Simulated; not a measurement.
**Si₂F (quartet): one geometry, many settings**

What do other methods and options give for Si₂F (quartet) at this geometry, and how long do they take?

Computed with an electronic-structure code, Gaussian basis. Level: the settings change from run to run.

31 further runs of the same task are left out: 10 for a known fault of the program, 10 that didn't finish, 11 set aside as unsound or not needed.

## Step 1: The system

The geometry is a PBE0/def2-TZVP stationary point (not a proven minimum).

3 atoms, charge 0, spin multiplicity 4.

Atoms are counted from 1 here; the program's logs count them from 0.

Bond lengths: F1–Si2 1.608 Å, Si2–Si3 2.332 Å. Angles: F1–Si2–Si3 112.2°.

Coordinates:

| atom | x (Å) | y (Å) | z (Å) |
| --- | --- | --- | --- |
| F1 | 0.0000 | -0.6062 | 1.6212 |
| Si2 | 0.0000 | 0.5945 | 0.5509 |
| Si3 | 0.0000 | -0.1844 | -1.6475 |

## Step 2: MP2 on ROHF/cc-pVDZ

Contents of in.yaml:

```yaml
crystal:
  periodic: [false, false, false]
  atoms:
    - {symbol: F, position_ang: [0.000000, -0.606197, 1.621189]}
    - {symbol: Si, position_ang: [0.000000, 0.594494, 0.550881]}
    - {symbol: Si, position_ang: [0.000000, -0.184433, -1.647532]}
basis:
  gaussian: {orbitals: cc-pVDZ}
magnetization: {spin_polarized: false, initial_magnetization: 3}
correlation: {method: mp2, electrons: outside_noble_gas}
```

Started as:

```
$ dft run in.yaml --threads 1 --pin off --events-out ev --progress --plain --max-ram 2393MiB
```

The program printed:

```text
Functional definition: HF
  name "HF"
  cite "Fock, Z. Phys. 61, 126 (1930) doi:10.1007/BF01340294"
  parent pbe
  exchange = exact_x
  correlation = 0
499 factors; integrals over basis functions are off by at most 8.0e-4 eV
mean field evaluation 1: about -18427.3217 eV, gradient 2.4e1 eV
mean field evaluation 2: about -18427.3589 eV, gradient 2.4e1 eV
mean field evaluation 4: about -18428.7835 eV, gradient 1.4e0 eV
mean field evaluation 8: about -18428.8123 eV, gradient 1.3e-1 eV
mean field evaluation 16: about -18427.8110 eV, gradient 5.3e0 eV
mean field evaluation 32: about -18428.8043 eV, gradient 5.2e-1 eV
mean field -18428.81268728 eV, -677.2463747596 hartree, gradient 2.2e-6 eV, S^2 3.750000; 4 other end points of the search recorded, 0 dependent functions left out
mean field evaluation 64: about -18428.9193 eV, gradient 5.6e-1 eV
11 core orbitals not correlated: weight in the atoms' cores, before any rotation towards them, 1.000 or more for the frozen orbitals, at most 0.000 for the correlated occupied ones
reference -18428.81268728 eV, -677.2463747596 hartree; 9, 6 occupied and 30, 33 virtual orbitals, 499 factors
second order -8.76625457 eV of doubles, -0.06552739 eV of singles
Total energy: -18437.64446923 eV, -677.5709367600 hartree
```

It took 2.5 s on 1 thread of AMD EPYC, shared host.

## Step 3: MP2 on UHF/cc-pVDZ

Changes to in.yaml since step 2:

```diff
@@ -8,3 +8,4 @@
   gaussian: {orbitals: cc-pVDZ}
-magnetization: {spin_polarized: false, initial_magnetization: 3}
+magnetization: {spin_polarized: true, initial_magnetization: 3}
 correlation: {method: mp2, electrons: outside_noble_gas}
+accuracy: high
```

Same command.

The program printed:

```text
Functional definition: HF
  name "HF"
  cite "Fock, Z. Phys. 61, 126 (1930) doi:10.1007/BF01340294"
  parent pbe
  exchange = exact_x
  correlation = 0
1007 factors; integrals over basis functions are off by at most 2.8e-9 eV
mean field evaluation 1: about -18427.3774 eV, gradient 1.6e1 eV
mean field evaluation 2: about -18427.4205 eV, gradient 1.6e1 eV
mean field evaluation 4: about -18428.8312 eV, gradient 2.3e0 eV
mean field evaluation 8: about -18428.9383 eV, gradient 1.0e-1 eV
mean field evaluation 16: about -18428.9386 eV, gradient 1.5e-7 eV
mean field evaluation 32: about -18428.9383 eV, gradient 1.1e-1 eV
mean field -18428.93862785 eV, -677.2510029904 hartree, gradient 2.4e-8 eV, S^2 3.771137; 4 other end points of the search recorded, 0 dependent functions left out
11 core orbitals not correlated: weight in the atoms' cores, before any rotation towards them, 1.000 or more for the frozen orbitals, at most 0.000 for the correlated occupied ones
reference -18428.93862785 eV, -677.2510029904 hartree; 9, 6 occupied and 30, 33 virtual orbitals, 1007 factors
second order -8.64759135 eV of doubles, -0.00000000 eV of singles
Total energy: -18437.58621920 eV, -677.5687961109 hartree
```

Run time: 3 s. Hardware: 1 thread of AMD EPYC, shared host.

From the report: ⟨S²⟩ of the determinant 3.771 (pure quartet: 3.75).

## Step 4: MP2 on ROHF/cc-pVDZ

Changes to in.yaml since step 3:

```diff
@@ -8,3 +8,3 @@
   gaussian: {orbitals: cc-pVDZ}
-magnetization: {spin_polarized: true, initial_magnetization: 3}
+magnetization: {spin_polarized: false, initial_magnetization: 3}
 correlation: {method: mp2, electrons: outside_noble_gas}
```

Launched as before.

The program printed (excerpt; [...] marks lines left out):

```text
Functional definition: HF
  name "HF"
  cite "Fock, Z. Phys. 61, 126 (1930) doi:10.1007/BF01340294"
  parent pbe
[...]
1007 factors; integrals over basis functions are off by at most 2.8e-9 eV
[...]
mean field -18428.81284411 eV, -677.2463805231 hartree, gradient 5.5e-8 eV, S^2 3.750000; 4 other end points of the search recorded, 0 dependent functions left out
[...]
11 core orbitals not correlated: weight in the atoms' cores, before any rotation towards them, 1.000 or more for the frozen orbitals, at most 0.000 for the correlated occupied ones
reference -18428.81284411 eV, -677.2463805231 hartree; 9, 6 occupied and 30, 33 virtual orbitals, 1007 factors
second order -8.76627085 eV of doubles, -0.06552677 eV of singles
Total energy: -18437.64464174 eV, -677.5709430996 hartree
```

It took 4.7 s on 1 thread of AMD EPYC, shared host.

## Step 5: MP2 on UHF/cc-pVDZ

Changes to in.yaml since step 4:

```diff
@@ -8,4 +8,3 @@
   gaussian: {orbitals: cc-pVDZ}
-magnetization: {spin_polarized: false, initial_magnetization: 3}
-correlation: {method: mp2, electrons: outside_noble_gas}
-accuracy: high
+magnetization: {spin_polarized: true, initial_magnetization: 3}
+correlation: {method: mp2, electrons: valence}
```

Launched as before.

The program printed:

```text
Functional definition: HF
  name "HF"
  cite "Fock, Z. Phys. 61, 126 (1930) doi:10.1007/BF01340294"
  parent pbe
  exchange = exact_x
  correlation = 0
499 factors; integrals over basis functions are off by at most 8.0e-4 eV
mean field evaluation 1: about -18427.3739 eV, gradient 1.6e1 eV
mean field evaluation 2: about -18427.4225 eV, gradient 1.6e1 eV
mean field evaluation 4: about -18428.8288 eV, gradient 2.3e0 eV
mean field evaluation 8: about -18428.9359 eV, gradient 3.3e-1 eV
mean field evaluation 16: about -18428.9385 eV, gradient 3.4e-6 eV
mean field evaluation 32: about -18427.8650 eV, gradient 4.2e0 eV
mean field -18428.93847180 eV, -677.2509972556 hartree, gradient 3.4e-6 eV, S^2 3.771137; 4 other end points of the search recorded, 0 dependent functions left out
11 core orbitals not correlated: weight in the atoms' cores, before any rotation towards them, 1.000 or more for the frozen orbitals, at most 0.000 for the correlated occupied ones
reference -18428.93847180 eV, -677.2509972556 hartree; 9, 6 occupied and 30, 33 virtual orbitals, 499 factors
second order -8.64757523 eV of doubles, -0.00000000 eV of singles
Total energy: -18437.58604704 eV, -677.5687897840 hartree
```

Run time: 1.4 s. Hardware: 1 thread of AMD EPYC, shared host.

From the report: ⟨S²⟩ of the determinant 3.771 (pure quartet: 3.75).

## Step 6: CCSD(T)/def2-mTZVP

Changes to in.yaml since step 5:

```diff
@@ -7,4 +7,6 @@
 basis:
-  gaussian: {orbitals: cc-pVDZ}
+  gaussian: {orbitals: def2-mTZVP}
 magnetization: {spin_polarized: true, initial_magnetization: 3}
-correlation: {method: mp2, electrons: valence}
+hamiltonian: {xc: {name: PBE0}}
+correlation: {method: ccsd_t, electrons: outside_noble_gas}
+scf: {omitted_lower_state_checks: [cluster_reference]}
```

Launched as before.

The program printed (excerpt; [...] marks lines left out):

```text
Functional definition: PBE0
  name "PBE0"
  cite "Adamo & Barone, J. Chem. Phys. 110, 6158 (1999) doi:10.1063/1.478522"
  cite "Perdew, Burke & Ernzerhof, Phys. Rev. Lett. 77, 3865 (1996) doi:10.1103/PhysRevLett.77.3865"
  parent pbe
[...]
510 factors; integrals over basis functions are off by at most 1.2e-3 eV
[...]
mean field -18461.90854607 eV, -678.4626251369 hartree, gradient 2.7e-6 eV, S^2 3.753973; 0 other end points of the search recorded, 0 dependent functions left out
11 core orbitals not correlated: weight in the atoms' cores, before any rotation towards them, 1.000 or more for the frozen orbitals, at most 0.000 for the correlated occupied ones
reference -18429.62062255 eV, -677.2760658333 hartree; 9, 6 occupied and 43, 46 virtual orbitals, 510 factors
second order -9.23610640 eV of doubles, -0.31617886 eV of singles
cycle   1  -9.20372730 eV  change    3.3e-1 eV  update   1.1e-1
[...]
cycle  13  -9.64905027 eV  change    1.2e-6 eV  update   9.0e-6
perturbative correction -0.39573171 eV, -0.0145428722 hartree
Total energy: -18439.66540454 eV, -677.6452047627 hartree
Checks for a lower state left out: cluster_reference
```

Run time: 5.5 s. Hardware: 1 thread of AMD EPYC, shared host.

From the report: ⟨S²⟩ of the determinant 3.754 (pure quartet: 3.75); correlation -10.0448 eV; T1 0.011; largest double amplitude 0.11. The orbitals are Kohn-Sham ones, so correlation energy and T1 don't compare with those on Hartree-Fock orbitals.

## Step 7: NEVPT2(15,9)/cc-pVDZ

Contents of in.yaml:

```yaml
crystal:
  periodic: [false, false, false]
  atoms:
    - {symbol: F, position_ang: [0.000000, -0.606197, 1.621189]}
    - {symbol: Si, position_ang: [0.000000, 0.594494, 0.550881]}
    - {symbol: Si, position_ang: [0.000000, -0.184433, -1.647532]}
basis:
  gaussian: {orbitals: cc-pVDZ, point_charges: [{charge: -1.00, position_ang: [3.801, -0.114, 0.518]}]}
magnetization: {spin_polarized: false, initial_magnetization: 3}
correlation: {method: sc_nevpt2, electrons: outside_noble_gas, active_space: {window: {electrons: 15, orbitals: 9}, states: [{multiplicity: 4, weights: [1, 0.5]}]}}
```

Launched as before.

The program printed:

```text
Functional definition: HF
  name "HF"
  cite "Fock, Z. Phys. 61, 126 (1930) doi:10.1007/BF01340294"
  parent pbe
  exchange = exact_x
  correlation = 0
913 factors; integrals over basis functions are off by at most 1.2e-7 eV
mean field evaluation 1: about -18427.6717 eV, gradient 2.4e1 eV
mean field evaluation 2: about -18427.7025 eV, gradient 2.4e1 eV
mean field evaluation 4: about -18429.1324 eV, gradient 1.4e0 eV
mean field evaluation 8: about -18429.1610 eV, gradient 1.4e-1 eV
mean field evaluation 16: about -18428.0753 eV, gradient 5.6e0 eV
mean field -18429.16228557 eV, -677.2592222598 hartree, gradient 2.6e-6 eV, S^2 3.750000; 2 other end points of the search recorded, 0 dependent functions left out
reference -18429.16228557 eV, -677.2592222598 hartree; 20, 17 occupied and 30, 33 virtual orbitals, 913 factors
state -18429.11320812 eV, -677.2574186969 hartree
state -18425.57187377 eV, -677.1272770598 hartree
state -18429.11320812 eV, -677.2574186969 hartree; corrected -18436.68886621 eV, -677.5358189967 hartree
state -18425.57187377 eV, -677.1272770598 hartree; corrected -18433.27424709 eV, -677.4103340584 hartree
Total energy: -18435.55065984 eV, -677.4939906839 hartree
```

Run time: 5.5 s. Hardware: 1 thread of AMD EPYC, shared host.

From the report: 84 determinants; active occupations (of the averaged states) 2.00, 2.00, 2.00, 2.00, 2.00, 1.67, 1.33, 1.00, 1.00.

## Step 8: CASSCF(3,10)/cc-pVDZ

Contents of in.yaml:

```yaml
crystal:
  periodic: [false, false, false]
  atoms:
    - {symbol: F, position_ang: [0.000000, -0.606197, 1.621189]}
    - {symbol: Si, position_ang: [0.000000, 0.594494, 0.550881]}
    - {symbol: Si, position_ang: [0.000000, -0.184433, -1.647532]}
basis:
  gaussian: {orbitals: cc-pVDZ}
magnetization: {spin_polarized: false, initial_magnetization: 3}
correlation: {active_space: {window: {electrons: 3, orbitals: 10}, states: [{multiplicity: 4, weights: [1, 0.5, 1]}]}}
```

Launched as before.

The program printed:

```text
Functional definition: HF
  name "HF"
  cite "Fock, Z. Phys. 61, 126 (1930) doi:10.1007/BF01340294"
  parent pbe
  exchange = exact_x
  correlation = 0
913 factors; integrals over basis functions are off by at most 1.2e-7 eV
mean field evaluation 1: about -18427.3267 eV, gradient 2.4e1 eV
mean field evaluation 2: about -18427.3590 eV, gradient 2.4e1 eV
mean field evaluation 4: about -18428.7850 eV, gradient 1.4e0 eV
mean field evaluation 8: about -18428.8124 eV, gradient 1.3e-1 eV
mean field evaluation 16: about -18427.7707 eV, gradient 5.7e0 eV
mean field evaluation 32: about -18428.8033 eV, gradient 5.6e-1 eV
mean field -18428.81284406 eV, -677.2463805210 hartree, gradient 2.9e-6 eV, S^2 3.750000; 4 other end points of the search recorded, 0 dependent functions left out
reference -18428.81284406 eV, -677.2463805210 hartree; 20, 17 occupied and 30, 33 virtual orbitals, 913 factors
state -18429.18093644 eV, -677.2599076666 hartree
state -18427.22045064 eV, -677.1878611424 hartree
state -18426.26865579 eV, -677.1528833266 hartree
Total energy: -18427.62392702 eV, -677.2026886258 hartree
```

It took 16 s on 1 thread of AMD EPYC, shared host.

From the report: 120 determinants; active occupations (of the averaged states) 0.99, 0.79, 0.60, 0.59, 0.01, 0.00, 0.00, 0.00, 0.00, 0.00.

## Step 9: MRCISD+Q(9,7)/STO-3G

Contents of in.yaml:

```yaml
crystal:
  periodic: [false, false, false]
  atoms:
    - {symbol: F, position_ang: [0.000000, -0.606197, 1.621189]}
    - {symbol: Si, position_ang: [0.000000, 0.594494, 0.550881]}
    - {symbol: Si, position_ang: [0.000000, -0.184433, -1.647532]}
basis:
  gaussian: {orbitals: STO-3G}
magnetization: {spin_polarized: false, initial_magnetization: 3}
correlation: {method: fic_mrcisd_q, electrons: outside_noble_gas, active_space: {window: {electrons: 9, orbitals: 7}, states: [{multiplicity: 4, weights: [0.5, 0.5]}]}}
```

Same command.

The program printed (excerpt; [...] marks lines left out):

```text
Functional definition: HF
  name "HF"
  cite "Fock, Z. Phys. 61, 126 (1930) doi:10.1007/BF01340294"
  parent pbe
[...]
394 factors; integrals over basis functions are off by at most 4.1e-8 eV
[...]
mean field -18206.82704967 eV, -669.0885530448 hartree, gradient 2.6e-6 eV, S^2 3.750000; 9 other end points of the search recorded, 0 dependent functions left out
reference -18206.82704967 eV, -669.0885530448 hartree; 20, 17 occupied and 3, 6 virtual orbitals, 394 factors
state -18207.69570208 eV, -669.1204754320 hartree
state -18206.55243889 eV, -669.0784612846 hartree
contracted CI cycle   1: correlation 0.00000000 eV, 0.0000000000 hartree, residual 7.75e0 eV
contracted CI cycle   2: correlation -1.44570342 eV, -0.0531286206 hartree, residual 2.28e0 eV
contracted CI cycle   3: correlation -1.60013941 eV, -0.0588040386 hartree, residual 8.09e-1 eV
[...]
contracted CI cycle   2: correlation -1.25609260 eV, -0.0461605515 hartree, residual 2.23e0 eV
contracted CI cycle   3: correlation -1.40948382 eV, -0.0517975751 hartree, residual 8.48e-1 eV
contracted CI cycle   4: correlation -1.42711523 eV, -0.0524455173 hartree, residual 3.45e-1 eV
contracted CI cycle   5: correlation -1.42966226 eV, -0.0525391191 hartree, residual 1.40e-1 eV
contracted CI cycle   6: correlation -1.43028613 eV, -0.0525620458 hartree, residual 5.73e-2 eV
contracted CI cycle   7: correlation -1.43039627 eV, -0.0525660934 hartree, residual 2.93e-2 eV
contracted CI cycle   8: correlation -1.43041683 eV, -0.0525668489 hartree, residual 1.20e-2 eV
contracted CI cycle   9: correlation -1.43041983 eV, -0.0525669590 hartree, residual 4.56e-3 eV
contracted CI cycle  10: correlation -1.43042031 eV, -0.0525669768 hartree, residual 1.49e-3 eV
state -18206.55243889 eV, -669.0784612846 hartree; corrected -18208.06012238 eV, -669.1338676310 hartree
Total energy: -18208.73640971 eV, -669.1587207319 hartree
```

Run time: 3.6 s. Hardware: 1 thread of AMD EPYC, shared host.

From the report: 121 determinants; active occupations (of the averaged states) 2.00, 1.99, 1.90, 1.04, 0.98, 0.56, 0.54.

## Step 10: All runs side by side

Where basis and cores are those of an earlier UCCSDT(Q)/cc-pVDZ run (-18438.7373 eV), and the state is the same kind, the miss against it is given.

| level | correlated | functions | energy (eV) | from UCCSDT(Q) (meV) | time |
| --- | --- | --- | --- | --- | --- |
| MP2 on ROHF/cc-pVDZ | outside noble gas | 50 | -18437.6445 | 1092.8 | 2.5 s |
| MP2 on UHF/cc-pVDZ | outside noble gas | 50 | -18437.5862 | 1151.0 | 3 s |
| MP2 on ROHF/cc-pVDZ | outside noble gas | 50 | -18437.6446 | 1092.6 | 4.7 s |
| MP2 on UHF/cc-pVDZ | valence | 50 | -18437.5860 | 1151.2 | 1.4 s |
| CCSD(T)/def2-mTZVP (on PBE0 orbitals) | outside noble gas | 63 | -18439.6654 |  | 5.5 s |
| NEVPT2(15,9)/cc-pVDZ (mean of several states, beside a point charge) | outside noble gas | 50 | -18435.5507 |  | 5.5 s |
| CASSCF(3,10)/cc-pVDZ (mean of several states) |  | 50 | -18427.6239 |  | 16 s |
| MRCISD+Q(9,7)/STO-3G (mean of several states) | outside noble gas | 23 | -18208.7364 |  | 3.6 s |

## Step 11: Outcome

| quantity | value |
| --- | --- |
| runs | 8 |
| quickest | MP2 on UHF/cc-pVDZ, 1.4 s |
| slowest | CASSCF(3,10)/cc-pVDZ (mean of several states), 16 s |

What this shows: Total energies in different bases, with other cores or another treatment of relativity can't be set against each other. CASSCF(3,10)/cc-pVDZ (mean of several states) took 12 times as long as MP2 on UHF/cc-pVDZ; the jobs differ in more than the method. Among the correlated runs with a miss given, it spans +1093 to +1151 meV.
